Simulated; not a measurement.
**AlC₂ (doublet): correlated methods under varied settings at a displaced geometry (v1)**

Aim: run AlC₂ (doublet) at one geometry under a spread of methods and options, and see what each costs and gives.

Computed with an electronic-structure code, Gaussian basis. Level: the settings change from run to run.

25 further runs of the same task are left out: 3 for a known fault of the program, 6 that didn't finish, 16 set aside as unsound or not needed. Runs told in other sessions of the task aren't counted.

### Step 1. The geometry

The geometry is a PBE0/def2-TZVP stationary point (not a proven minimum) with its atoms shifted at random (size 0.040 Å).

3 atoms, charge 0, spin multiplicity 2.

Atoms are counted from 1 here; the program's logs count them from 0.

Bond lengths: C1–Al2 1.931 Å, Al2–C3 1.964 Å. Angles: C1–Al2–C3 177.4°.

### Step 2. BCCD(T) on UHF/cc-pVDZ

The input, in.yaml:

```yaml
crystal:
  periodic: [false, false, false]
  atoms:
    - {symbol: C, position_ang: [-0.015433, -0.009008, 1.941690]}
    - {symbol: Al, position_ang: [-0.016266, -0.025151, 0.010487]}
    - {symbol: C, position_ang: [0.031698, 0.034159, -1.952177]}
basis:
  gaussian: {orbitals: cc-pVDZ}
magnetization: {spin_polarized: true, initial_magnetization: 1}
correlation: {method: bccd_t, electrons: outside_noble_gas, diis_vectors: 2}
```

Started as:

```sh
> dft run in.yaml --threads 1 --pin off --events-out ev --progress --plain --max-ram 2393MiB
```

What it wrote (excerpt; [...] marks lines left out):

```text
Functional definition: HF
  name "HF"
  cite "Fock, Z. Phys. 61, 126 (1930) doi:10.1007/BF01340294"
  parent pbe
[...]
448 factors; integrals over basis functions are off by at most 5.6e-4 eV
[...]
mean field -8635.70855164 eV, -317.3564357791 hartree, gradient 4.8e-6 eV, S^2 2.879265; 32 other end points of the search recorded, 0 dependent functions left out
determinant -8635.70855164 eV, -317.3564357791 hartree, with singles and doubles -8642.05727318 eV, -317.5897469926 hartree
determinant -8635.70186913 eV, -317.3561902017 hartree, with singles and doubles -8642.04751293 eV, -317.5893883100 hartree
determinant -8634.64761765 eV, -317.3174471742 hartree, with singles and doubles -8641.24070695 eV, -317.5597387372 hartree
determinant -8634.56891048 eV, -317.3145547392 hartree, with singles and doubles -8640.51484177 eV, -317.5330636837 hartree
determinant -8634.56088589 eV, -317.3142598410 hartree, with singles and doubles -8640.50054942 eV, -317.5325384494 hartree
determinant -8634.43624773 eV, -317.3096794730 hartree, with singles and doubles -8640.88560065 eV, -317.5466888211 hartree
determinant -8634.43377740 eV, -317.3095886901 hartree, with singles and doubles -8640.83214345 eV, -317.5447243053 hartree
determinant -8634.27712653 eV, -317.3038318769 hartree, with singles and doubles -8640.79514176 eV, -317.5433645185 hartree
[...]
determinant -8633.94296599 eV, -317.2915517034 hartree, with singles and doubles -8640.89433934 eV, -317.5470099623 hartree
determinant -8633.93648722 eV, -317.2913136131 hartree, with singles and doubles -8640.89143887 eV, -317.5469033717 hartree
determinant -8633.14709748 eV, -317.2623040752 hartree, with singles and doubles -8639.72337846 eV, -317.5039779437 hartree
determinant -8633.13921722 eV, -317.2620144809 hartree, with singles and doubles -8639.71831506 eV, -317.5037918670 hartree
determinant -8632.90399143 eV, -317.2533700926 hartree, with singles and doubles -8639.30723606 eV, -317.4886849926 hartree
determinant -8632.90052781 eV, -317.2532428071 hartree, with singles and doubles -8639.03404402 eV, -317.4786453701 hartree
determinant -8630.69233495 eV, -317.1720932161 hartree, with singles and doubles -8640.09736181 eV, -317.5177215783 hartree
determinant -8635.70855164 eV, -317.3564357791 hartree, with singles and doubles -8642.06670108 eV, -317.5900934616 hartree
determinant -8635.70186913 eV, -317.3561902017 hartree, with singles and doubles -8642.05729286 eV, -317.5897477159 hartree
7 core orbitals not correlated: weight in the atoms' cores, before any rotation towards them, 1.000 or more for the frozen orbitals, at most 0.000 for the correlated occupied ones
reference -8635.70855164 eV, -317.3564357791 hartree; 6, 5 occupied and 33, 34 virtual orbitals, 448 factors
second order -5.04694655 eV of doubles, -0.00000000 eV of singles
cycle   1  -6.29506370 eV  change    6.3e-2 eV  update   3.4e-2
[...]
cycle  28  -6.30149530 eV  change    8.9e-7 eV  update   1.2e-5
perturbative correction -0.39044796 eV, -0.0143486977 hartree
Total energy: -8642.40049489 eV, -317.6023601579 hartree
```

It took 9.5 s on 1 thread of AMD EPYC 9R45, shared host.

From the report: ⟨S²⟩ of the determinant 2.879 (pure doublet: 0.75); correlation -6.6919 eV; largest double amplitude 0.10. The determinant of BCCD(T) (⟨S²⟩ 2.88) is far from a pure spin state, so its energy mixes those of several spin states; that is harmless only where they are near-degenerate.

### Step 3. BCCD(T) on ROHF/6-31G

The input, in.yaml:

```yaml
crystal:
  periodic: [false, false, false]
  atoms:
    - {symbol: C, position_ang: [-0.015433, -0.009008, 1.941690]}
    - {symbol: Al, position_ang: [-0.016266, -0.025151, 0.010487]}
    - {symbol: C, position_ang: [0.031698, 0.034159, -1.952177]}
basis:
  gaussian: {orbitals: 6-31G}
magnetization: {spin_polarized: false, initial_magnetization: 1}
correlation: {method: bccd_t, electrons: outside_noble_gas}
```

Launched as before.

What it wrote (excerpt; [...] marks lines left out):

```text
Functional definition: HF
  name "HF"
  cite "Fock, Z. Phys. 61, 126 (1930) doi:10.1007/BF01340294"
  parent pbe
[...]
392 factors; integrals over basis functions are off by at most 9.0e-5 eV
[...]
mean field -8630.77895124 eV, -317.1752763058 hartree, gradient 2.2e-10 eV, S^2 0.750000; 51 other end points of the search recorded, 0 dependent functions left out
[...]
determinant -8630.77895124 eV, -317.1752763058 hartree, with singles and doubles -8636.47453019 eV, -317.3845849720 hartree
determinant -8630.77840172 eV, -317.1752561113 hartree, with singles and doubles -8636.47465723 eV, -317.3845896405 hartree
determinant -8630.71621066 eV, -317.1729706322 hartree, with singles and doubles -8636.49372887 eV, -317.3852905102 hartree
determinant -8630.71563217 eV, -317.1729493731 hartree, with singles and doubles -8636.49387012 eV, -317.3852957011 hartree
determinant -8630.39225032 eV, -317.1610653091 hartree, with singles and doubles -8635.74433764 eV, -317.3577508907 hartree
[...]
determinant -8629.31334552 eV, -317.1214162892 hartree, with singles and doubles -8636.33135596 eV, -317.3793234157 hartree
[...]
unrestricted determinant -8634.07937269 eV, -317.2965645573 hartree, S^2 2.9279
7 core orbitals not correlated: weight in the atoms' cores, before any rotation towards them, 1.000 or more for the frozen orbitals, at most 0.000 for the correlated occupied ones
reference -8629.31358908 eV, -317.1214252398 hartree; 6, 5 occupied and 18, 19 virtual orbitals, 392 factors
second order -6.70003853 eV of doubles, -0.00591202 eV of singles
cycle   1  -6.59391209 eV  change    4.2e-1 eV  update   7.7e-2
[...]
cycle 101  -6.86984045 eV  change   -6.1e-6 eV  update   8.8e-6
perturbative correction -1.04278071 eV, -0.0383214841 hartree
WARN: in the space of 8 natural orbitals, full CI finds another state of this spin 0.205 eV below this run's state, or below the method's energy where it doesn't find this run's state
WARN: the results are in doubt because among natural orbitals full CI differs from the method by -0.109 eV
Total energy: -8637.22621024 eV, -317.4122087041 hartree
In doubt: among natural orbitals full CI differs from the method by -0.109 eV
```

Run time: 9 s. Hardware: 1 thread of AMD EPYC 9R45, shared host.

From the report: correlation -7.9126 eV; largest double amplitude 0.33. The program marks this result as in doubt; its last lines say why.

### Step 4. MP2 on ROHF/cc-pVDZ

in.yaml: that of step 3 with these lines changed.

```diff
@@ -7,4 +7,5 @@
 basis:
-  gaussian: {orbitals: 6-31G}
+  gaussian: {orbitals: cc-pVDZ, fitting: {mean_field: def2-universal-jkfit}}
 magnetization: {spin_polarized: false, initial_magnetization: 1}
-correlation: {method: bccd_t, electrons: outside_noble_gas}
+correlation: {method: mp2, electrons: all}
+accuracy: high
```

Same command.

What it wrote (excerpt; [...] marks lines left out):

```text
Functional definition: HF
  name "HF"
  cite "Fock, Z. Phys. 61, 126 (1930) doi:10.1007/BF01340294"
  parent pbe
[...]
278 factors; integrals over basis functions are off by at most 5.0e-2 eV
[...]
mean field -8632.39242910 eV, -317.2345705237 hartree, gradient 1.8e-8 eV, S^2 0.750000; 21 other end points of the search recorded, 0 dependent functions left out
[...]
unrestricted determinant -8635.70721291 eV, -317.3563865818 hartree, S^2 2.8793
reference -8632.39242910 eV, -317.2345705237 hartree; 13, 12 occupied and 33, 34 virtual orbitals, 278 factors
second order -6.59120773 eV of doubles, -0.05721195 eV of singles
Total energy: -8639.04084878 eV, -317.4788954405 hartree
```

Run time: 2 s. Hardware: 1 thread of AMD EPYC 9R45, shared host.

### Step 5. MP2 on ROHF/cc-pVDZ

in.yaml: that of step 4 with these lines changed.

```diff
@@ -7,5 +7,5 @@
 basis:
-  gaussian: {orbitals: cc-pVDZ, fitting: {mean_field: def2-universal-jkfit}}
+  gaussian: {orbitals: cc-pVDZ}
 magnetization: {spin_polarized: false, initial_magnetization: 1}
-correlation: {method: mp2, electrons: all}
-accuracy: high
+correlation: {method: mp2, electrons: outside_noble_gas}
+output: {forces: true}
```

The command is unchanged.

What it wrote (excerpt; [...] marks lines left out):

```text
Functional definition: HF
  name "HF"
  cite "Fock, Z. Phys. 61, 126 (1930) doi:10.1007/BF01340294"
  parent pbe
[...]
448 factors; integrals over basis functions are off by at most 5.6e-4 eV
[...]
mean field -8632.39260663 eV, -317.2345770478 hartree, gradient 1.6e-10 eV, S^2 0.750000; 23 other end points of the search recorded, 0 dependent functions left out
unrestricted determinant -8635.70855163 eV, -317.3564357791 hartree, S^2 2.8793
7 core orbitals not correlated: weight in the atoms' cores, before any rotation towards them, 1.000 or more for the frozen orbitals, at most 0.000 for the correlated occupied ones
reference -8632.39260663 eV, -317.2345770478 hartree; 6, 5 occupied and 33, 34 virtual orbitals, 448 factors
second order -6.35298983 eV of doubles, -0.05681592 eV of singles
[...]
Total energy: -8638.80241238 eV, -317.4701330644 hartree
Atom 0 at    -0.015433    -0.009008     1.941690 Å, force    -0.007031    -0.004523     0.830019 eV/Å
Atom 1 at    -0.016266    -0.025151     0.010487 Å, force    -0.000142    -0.002058    -0.239030 eV/Å
Atom 2 at     0.031698     0.034159    -1.952177 Å, force     0.007172     0.006581    -0.590988 eV/Å
Dipole moment:    -0.013540    -0.021210    -0.026828 e Å
```

Wall time 2.8 s (1 thread of AMD EPYC 9R45, shared host).

### Step 6. CCSD(T) on UHF/6-31++G**

The input, in.yaml:

```yaml
crystal:
  periodic: [false, false, false]
  atoms:
    - {symbol: C, position_ang: [-0.015433, -0.009008, 1.941690]}
    - {symbol: Al, position_ang: [-0.016266, -0.025151, 0.010487]}
    - {symbol: C, position_ang: [0.031698, 0.034159, -1.952177]}
basis:
  gaussian: {orbitals: "6-31++G**"}
magnetization: {spin_polarized: true, initial_magnetization: 1}
correlation: {method: ccsd_t, electrons: valence}
```

Launched as before.

What it wrote (excerpt; [...] marks lines left out):

```text
Functional definition: HF
  name "HF"
  cite "Fock, Z. Phys. 61, 126 (1930) doi:10.1007/BF01340294"
  parent pbe
[...]
515 factors; integrals over basis functions are off by at most 1.0e-3 eV
[...]
mean field -8635.23699245 eV, -317.3391062987 hartree, gradient 2.8e-6 eV, S^2 2.887704; 31 other end points of the search recorded, 0 dependent functions left out
determinant -8635.23699245 eV, -317.3391062987 hartree, with singles and doubles -8641.48926683 eV, -317.5688731442 hartree
determinant -8635.22804825 eV, -317.3387776056 hartree, with singles and doubles -8641.48670813 eV, -317.5687791138 hartree
determinant -8634.17179826 eV, -317.2999611341 hartree, with singles and doubles -8639.95430769 eV, -317.5124644364 hartree
determinant -8634.16381521 eV, -317.2996677626 hartree, with singles and doubles -8639.93834956 eV, -317.5118779857 hartree
[...]
determinant -8632.43480391 eV, -317.2361277692 hartree, with singles and doubles -8638.46152412 eV, -317.4576056519 hartree
determinant -8630.18425188 eV, -317.1534215075 hartree, with singles and doubles -8639.55932543 eV, -317.4979491057 hartree
determinant -8635.23699245 eV, -317.3391062987 hartree, with singles and doubles -8641.53339219 eV, -317.5704947214 hartree
determinant -8635.22804825 eV, -317.3387776056 hartree, with singles and doubles -8641.52091878 eV, -317.5700363320 hartree
7 core orbitals not correlated: weight in the atoms' cores, before any rotation towards them, 1.000 or more for the frozen orbitals, at most 0.000 for the correlated occupied ones
reference -8635.23699245 eV, -317.3391062987 hartree; 6, 5 occupied and 48, 49 virtual orbitals, 515 factors
second order -5.06147343 eV of doubles, -0.00000000 eV of singles
cycle   1  -6.29639783 eV  change    1.9e-6 eV  update   5.0e-6
perturbative correction -0.35533960 eV, -0.0130584895 hartree
Total energy: -8641.88872989 eV, -317.5835531408 hartree
```

Wall time 15 s (1 thread of AMD EPYC 9R45, shared host).

From the report: ⟨S²⟩ of the determinant 2.888 (pure doublet: 0.75); correlation -6.6517 eV; T1 0.055; largest double amplitude 0.06. The determinant of CCSD(T) (⟨S²⟩ 2.89) is far from a pure spin state, so its energy mixes those of several spin states; high orders of coupled cluster remove much of that, low ones don't.

(Part 1 of 2 ends here.)
